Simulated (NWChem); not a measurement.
# CO (carbon monoxide) at SOGGA11-X/jorge-TZP-DKH (DKH3)

What is the solvation energy at fixed shape (SMD, water) of CO (carbon monoxide) at SOGGA11-X/jorge-TZP-DKH (DKH3)? 

The calculation is run with NWChem 7.3.0.

4 further runs of the same task are left out: 4 set aside as unsound or not needed.

**What was measured.**

From NIST CCCBDB, for the gas: dipole moment 0.11 D.

How close the calculation comes is told below.

### Step 1. The system as given

CO: 2 atoms, total charge 0, spin state singlet. As SMILES, `[C-]#[O+]`. The coordinates come from a PBE0-D4/def2-TZVP relaxation.

Bond lengths: C1–O2 1.123 Å.

### Step 2. The charge distribution at SOGGA11-X/jorge-TZP-DKH (DKH3)

The input, struct.xyz:

```xyz
2
CO properties
C      0.479900    -0.155100     0.247200
O     -0.479900     0.155100    -0.247200
```

The input, struct.nw:

```
start struct
title "CO properties"
memory stack 880 mb heap 220 mb global 1100 mb
charge 0

geometry noautosym nocenter noautoz
  load struct.xyz
end

basis spherical bse
  C library jorge-TZP-DKH
  O library jorge-TZP-DKH
end

relativistic
  douglas-kroll dk3
end

dft
  xc sogga11-x
  grid medium
  convergence energy 1e-07
end

property
  efield
  mulliken
  dipole
  octupole
end

task dft property
```

Run with:

```
nwchem struct.nw > struct.out
```

Output:

```text
[...]
          Wavefunction type:  closed shell.
          No. of atoms     :     2
          No. of electrons :    14
[...]
          Charge           :     0
          Spin multiplicity:     1
[...]
          AO basis - number of functions:    62
[...]
              XC Information
              --------------
                    SOGGA11-X Method XC Functional
                     Hartree-Fock (Exact) Exchange  0.402
                     SOGGA11-X gradient correction  1.000
                   SOGGA11-X Correlation Potential  1.000
[...]
 d= 0,ls=0.0,diis     1   -113.3362867470 -1.36D+02  1.16D-02  5.42D-01     3.3
[...]
 d= 0,ls=0.0,diis     7   -113.3796516304 -1.75D-09  3.08D-07  1.51D-10    10.9
         Total DFT energy =     -113.379651630361
      One electron energy =     -198.558519997743
           Coulomb energy =       76.445287884093
    Exchange-Corr. energy =      -13.878204447765
 Nuclear repulsion energy =       22.611784931054
[...]
   Dipole moment        0.0162568877 Debye(s)
             DMX       -0.0138902654 DMXEFC        0.0000000000
             DMY        0.0044892377 DMYEFC        0.0000000000
             DMZ       -0.0071549753 DMZEFC        0.0000000000
   -EFC- dipole         0.0000000000 DEBYE(S)
   Total dipole         0.0162568877 DEBYE(S)
[...]
```

Run time: 12 s. Hardware: 1 thread of Intel Xeon at 2.80GHz (Skylake/Cascade Lake), shared host; peak memory 0.11 GiB.

Atomic charges (e):

```csv
atom,Mulliken
C1,+0.087
O2,-0.087
```

### Step 3. Energy and one-electron properties at SOGGA11-X/jorge-TZP-DKH (DKH3, SMD water)

The input, co.xyz:

```xyz
2
CO
C      0.479900    -0.155100     0.247200
O     -0.479900     0.155100    -0.247200
```

The input, co.nw:

```
start co
title "CO"
memory stack 880 mb heap 220 mb global 1100 mb

geometry noautosym nocenter noautoz
  load co.xyz
end

basis "ao basis" spherical bse
  * library jorge-TZP-DKH
end

relativistic
  douglas-kroll dk3
end

cosmo
  do_cosmo_smd true
  solvent water
end

dft
  xc sogga11-x
  grid medium
  convergence energy 1e-07
end

property
  efield
  mulliken
  dipole
  octupole
end

task dft property
```

Run with:

```
nwchem co.nw > co.out
```

Output:

```text
[...]
          Wavefunction type:  closed shell.
          No. of atoms     :     2
          No. of electrons :    14
[...]
          Charge           :     0
          Spin multiplicity:     1
[...]
          AO basis - number of functions:    62
[...]
              XC Information
              --------------
                    SOGGA11-X Method XC Functional
                     Hartree-Fock (Exact) Exchange  0.402
                     SOGGA11-X gradient correction  1.000
                   SOGGA11-X Correlation Potential  1.000
[...]
 d= 0,ls=0.0,diis     1   -113.3362867470 -1.36D+02  1.16D-02  5.42D-01     3.3
[...]
 d= 0,ls=0.0,diis     6   -113.3708275741 -6.03D-09  6.90D-07  1.09D-09    18.9
         Total DFT energy =     -113.370827574119
      One electron energy =     -198.521541086568
           Coulomb energy =       76.432870452656
    Exchange-Corr. energy =      -13.878015960045
 Nuclear repulsion energy =       22.611784931054
             COSMO energy =       -0.015925911216
[...]
   Dipole moment        0.0160335270 Debye(s)
             DMX       -0.0140833203 DMXEFC        0.0000000000
             DMY        0.0035547316 DMYEFC        0.0000000000
             DMZ       -0.0067895479 DMZEFC       -0.0000000000
   -EFC- dipole         0.0000000000 DEBYE(S)
   Total dipole         0.0160335270 DEBYE(S)
[...]
```

Wall time 20 s (1 thread of Intel Xeon at 2.80GHz (Skylake/Cascade Lake), shared host); peak memory 0.11 GiB.

Atomic charges (e):

```csv
atom,Mulliken
C1,+0.103
O2,-0.103
```

### Step 4. Results

At SOGGA11-X/jorge-TZP-DKH (DKH3):

```
                                        quantity          value
                         gas phase: total energy  -113.37965 Eh
                        gas phase: dipole moment         0.02 D
                          gas phase: HOMO energy      -11.73 eV
                          gas phase: LUMO energy        0.19 eV
                        gas phase: HOMO–LUMO gap       11.92 eV
                        SMD, water: total energy  -113.37083 Eh
                       SMD, water: dipole moment         0.02 D
                         SMD, water: HOMO energy      -11.75 eV
                         SMD, water: LUMO energy        0.24 eV
                       SMD, water: HOMO–LUMO gap       11.99 eV
          SMD, water: solvent term in the energy    23.2 kJ/mol
energy change from gas to solvent at fixed shape       0.240 eV
```

In words: The solvent model (SMD, water) raises the energy by 0.24 eV (23.2 kJ/mol) at the same shape. At SOGGA11-X/jorge-TZP-DKH: The measured dipole moment is 0.11 D (NIST CCCBDB); the computed value is 0.09 D (85 %) too low.
